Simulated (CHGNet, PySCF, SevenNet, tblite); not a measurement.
# Ladder of methods for the lattice constant a of rock-salt LiH

Reference value: 3.979 Å (measured, static lattice: zero-point anharmonic expansion removed; as tabulated in Mejia-Rodriguez and Trickey (2018), arXiv:1807.09216).

What do GFN1-xTB, CHGNet-r²SCAN, SevenNet-0, PBE, PBE0, Hartree–Fock, MP2, CCSD, CCSD(T) give, and how far is each from the reference?


| level (code) | value (Å) | error (%) |
|---|---|---|
| GFN1-xTB (tblite) | 4.802 | +21 |
| CHGNet-r²SCAN | 3.994 | +0.38 |
| SevenNet-0 | 4.008 | +0.73 |
| PBE (PySCF) | 4.006 ± 0.02 | +0.68 |
| PBE0 (PySCF) | 3.999 ± 0.02 | +0.50 |
| Hartree–Fock (PySCF) | 4.097 ± 0.02 | +2.97 |
| MP2 (PySCF) | 4.009 ± 0.02 | +0.75 |
| CCSD (PySCF) | 4.031 ± 0.02 | +1.31 |
| CCSD(T) (PySCF) | 4.024 ± 0.02 | +1.13 |

CHGNet-r²SCAN (+0.38 %) has the value nearest the reference, but the ± bars of 0.02 Å are too wide to rank it against PBE0, PBE or MP2. GFN1-xTB (+21 %) misses by most. Within 2 %: CHGNet-r²SCAN, SevenNet-0, PBE, PBE0, MP2, CCSD, CCSD(T). All 9 central values lie above the reference.

A ± on a computed value is a rough bar: the spread of its extrapolation, a floor set from checks against published values, or a statistical error. MP2, CCSD and CCSD(T): the Li 1s shell is left out of the correlation, and the ± does not cover what this changes, so their distance from the reference is not the methods' alone. GFN1-xTB: the cell moved over 20 % in volume from its start. GFN1-xTB: the method was fitted mainly to molecules. GFN1-xTB: the run uses a supercell at the zone centre in place of a k mesh.

Machine-learned potentials (CHGNet-r²SCAN, SevenNet-0) are trained on DFT data: a solid inside that data is no test of them.

Differences are worked out from the printed values.
